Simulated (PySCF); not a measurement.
# O₂: bond curves at several levels of theory

One job finds the state of O₂, follows it along the bond with each method and fits the curves.

Program: PySCF 2.14.0. Level of theory: O STO-3G, no relativity. These are calculated values, not measurements.

## Step 1: Set-up

Settings of the job:

| Item | Value |
| --- | --- |
| atoms | O, O |
| charge | 0 |
| basis | O STO-3G |
| Hamiltonian | no relativity |
| basis functions | 10 |
| electrons treated | 16 |
| masses in u | 15.9949, 15.9949 |
| levels | PBE0, PBE, r²SCAN, BLYP, BHandHLYP, r²SCANh, HF, MP2, SCS-MP2, CCSD, CCSD(T) |
| grid | 80 radial by 434 angular points |
| occupations | held fixed by the projection of orbital angular momentum |
| dissociation limit | O + O, each in its ground configuration |
| starting distance in angstrom | 1.200 |
| values of 2S to try | 0, 2, 4 |

On the command line:

```bash
$ OMP_NUM_THREADS=1 python dia.py task.json out
```

Further steps of the session: First curve: PBE0; Other states along the same grid; PBE (GGA); r²SCAN; BLYP (GGA); BHandHLYP (global hybrid GGA); r²SCANh; UHF (mean field); Adding correlation.

Before running it: what results should come out? Wanted: for each run, Re; ωe; De.

The runs gave:

Lowest PBE0 solution found, without spin–orbit coupling: ³Σg⁻ (triplet), unpaired electrons π ↑↑. State 2 has its PBE0 minimum 0.48 eV higher, as a spin-mixed determinant (⟨S²⟩ = 1.00), so this is no gap between pure states. The other levels ran on the lowest alone.

```tsv
level	Re (Å)	ωe (cm⁻¹)	De (eV)
UHF	1.217	2088	0.70
UHF-MP2	1.308	1395	n/a
UHF-SCS-MP2	1.279	1598	n/a
UHF-CCSD	1.284	1669	n/a
UHF-CCSD(T)	1.286	1662	n/a
PBE	1.301	1604	6.93
BLYP	1.314	1555	6.65
r²SCAN	1.286	1671	6.11
r²SCANh	1.276	1723	5.69
PBE0	1.270	1756	5.63
BHandHLYP	1.253	1855	4.22
measured	1.20752	1580.193	n/a
```

De is counted to O + O in their ground configurations.

Measured values: Huber and Herzberg, Constants of Diatomic Molecules, 1979.

Differences from the measured constants:

```tsv
level	Re (mÅ)	ωe (%)
UHF	+10	+32.1
UHF-MP2	+100	-11.7
UHF-SCS-MP2	+72	+1.2
UHF-CCSD	+77	+5.6
UHF-CCSD(T)	+78	+5.2
PBE	+93	+1.5
BLYP	+106	-1.6
r²SCAN	+78	+5.7
r²SCANh	+68	+9.0
PBE0	+63	+11.1
BHandHLYP	+46	+17.4
```

What this shows: Against the measured constants, the bond length is nearest at UHF (+10 mÅ) and farthest at BLYP (+106 mÅ); the wavenumber is nearest at UHF-SCS-MP2 (+1.2 %) and farthest at UHF (+32.1 %). In a basis this small the correlated methods are far from their limit, so the ranking is that of method and basis together. Among the levels with a De in the table, it runs from 0.70 eV (UHF) to 6.93 eV (PBE).

Correlated steps freeze 2 core orbitals. The basis is very small, so these numbers show the basis as much as the molecule. At UHF the stretched side of the curve climbs above De, by a hump or because the determinant held fixed goes to a higher limit.

**Sources of the measured values.**

From Huber and Herzberg, Constants of Diatomic Molecules, 1979, for the gas: bond length Re 1.20752 Å; harmonic wavenumber ωe 1580.19 cm⁻¹.
